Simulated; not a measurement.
Thin layers cut the phonons with long mean free paths, so a high bulk conductivity that rests on such phonons is partly lost in a film.

The yardstick is GaAs. Boundaries 100 nm apart add a scattering rate |v|/L to each mode. Flux 5 GW/m² across the layer. Every κ is a mean over directions: layered CdCl2 and WTe2 conduct worse across their sheets than along them, so a film with its sheets lying flat would show a larger temperature drop than the one worked out here.

Levels of theory: bulk κ: LDA, phonon Boltzmann equation with three-phonon and isotope scattering, 300 K, full solution, mean over directions; bulk κ by relaxation time, film κ, the median mean free path: LDA, phonon Boltzmann equation with three-phonon and isotope scattering, 300 K, relaxation-time approximation.

Runs started from generated or typed cells of the structure named: CdSe; CdS; PbTe; CdTe; GaAs; CuI. No claim is made that these are known or stable phases: WTe2 (P6₃/mmc, hP6). Over 15 meV/atom above the lowest phase of their formula at hand: MgS (31 meV/atom, r²SCAN). Spin–orbit coupling is left out unless named. LDA has no dispersion term, so the spacing of layers, chains or molecules in CdCl2, WTe2 (P6₃/mmc, hP6) can be off by several percent.

| crystal | bulk κ (W/(m·K)) | bulk κ, relaxation time (W/(m·K)) | κ at 100 nm (W/(m·K)) | median mean free path (nm) | measured κ near 300 K (W/(m·K)) |
|---|---|---|---|---|---|
| CdCl2 (R-3m) | 2.9 | 2.5 | 1.9 | 17 | – |
| CdSe (zinc blende) | 17 | 16 | 5.4 | 280 | – |
| MgS (zinc blende) | 32 | 28 | 16 | 41 | – |
| CdS (wurtzite) | 21 | 19 | 8.3 | 150 | 16 |
| PbTe (rock salt) | 3.8 | 3.0 | 2.7 | 9.4 | – |
| CdTe (zinc blende) | 10 | 9.9 | 3.6 | 250 | 7.50 |
| NaCl (rock salt) | 11 | 9.0 | 7.3 | 13 | 7.10 |
| GaAs (zinc blende), reference | 44 | 42 | 16 | 200 | – |
| CuI (zinc blende) | 15 | 14 | 5.8 | 200 | – |
| WTe2 (P6₃/mmc, hP6) | 28 | 26 | 9.8 | 240 | – |

The figures follow from the printed values by these rules: share kept = film value/bulk value, both by relaxation time; drop = flux × thickness/κ; relative value = κ_film/κ_film,ref.

Question: Work out share kept, temperature drop and relative film κ for CdS.

Answer: 
- share kept: 100 × 8.3/19 = 44 %
- temperature drop: 5 GW/m² × 100 nm/8.3 = 60 K
- relative film κ: 8.3/16 = 0.52

Question: Which order results for relative film κ (highest first)?

Answer: The same steps for every row:

| crystal | share kept (%) | temperature drop (K) | film κ (relative) |
|---|---|---|---|
| CdCl2 (R-3m) | 76 | 260 | 0.119 |
| CdSe (zinc blende) | 34 | 93 | 0.34 |
| MgS (zinc blende) | 57 | 31 | 1.00 |
| CdS (wurtzite) | 44 | 60 | 0.52 |
| PbTe (rock salt) | 90 | 190 | 0.169 |
| CdTe (zinc blende) | 36 | 140 | 0.23 |
| NaCl (rock salt) | 81 | 68 | 0.46 |
| GaAs (zinc blende), reference | 38 | 31 | 1.00 |
| CuI (zinc blende) | 41 | 86 | 0.36 |
| WTe2 (P6₃/mmc, hP6) | 38 | 51 | 0.61 |

Ranking by relative film κ, highest first: MgS (1.00 ± 0.18) ≈ GaAs (1.00 ± 0.18), WTe2 (P6₃/mmc, hP6) (0.61 ± 0.11) ≈ CdS (0.52 ± 0.094) ≈ NaCl (0.46 ± 0.082) ≈ CuI (0.36 ± 0.065) ≈ CdSe (0.34 ± 0.061), CdTe (0.23 ± 0.041), PbTe (0.169 ± 0.030), CdCl2 (0.119 ± 0.021). The ± follows from allowances picked for this note (film κ 15 %, 10 % for the model), carried to first order and added in quadrature, each row's own inputs moving alone; ≈ joins neighbours closer than their two ± added in quadrature. At the edge of that rule, so that a last digit could turn the call: NaCl and CuI. 0 of the 9 others clearly beat the reference on this figure.

Question: How does share kept vary with the median mean free path across these crystals?

Answer: Share kept falls with the median mean free path in these rows (rank correlation −0.99 over 10 rows). The usual reason: the longer the paths that carry the heat, the more a boundary removes.

Bulk κ, computed minus measured: CdS +31 %, CdTe +33 %, NaCl +55 %. The miss passes 2.5 times the allowance (10 % at least for gaps, and where none is set) for NaCl; the cause may lie in the method, in the phase or state computed, or in the measured entry.

Four-phonon, defect and interface scattering are left out, and supercells and meshes follow a common rule, not a convergence test for each crystal. The rows are a sample and no shortlist: familiar crystals first, some related and some not, whatever their agreement with measurement; tables with many equal figures were not kept. As a rule kept out of such tables: 4f compounds, open-shell compounds run without a Hubbard term, cells found unstable in the tests at hand, cells close to a higher symmetry, and runs set to a pressure or over 12 % in volume from the crystal's fullest run. A dash marks a value that is not given here.

A measured value of the kinds listed is shown where the reference table holds a checked lead value of that kind for the structure, not marked there as doubtful, approximate or recalled, whatever its agreement with ours; values from the Materials Project, the COD, web pages and sources after 2024 are not used, and direct gaps only where our runs find the gap direct. Measured values: CdS κ (lattice; room temperature; 300 K), CdTe κ (lattice; room temperature; 300 K), NaCl κ (lattice; room temperature; 300 K), as given in Toher et al. 2017, arXiv:1611.05714. Differences from them hold thermal and zero-point effects unless the basis says static lattice.
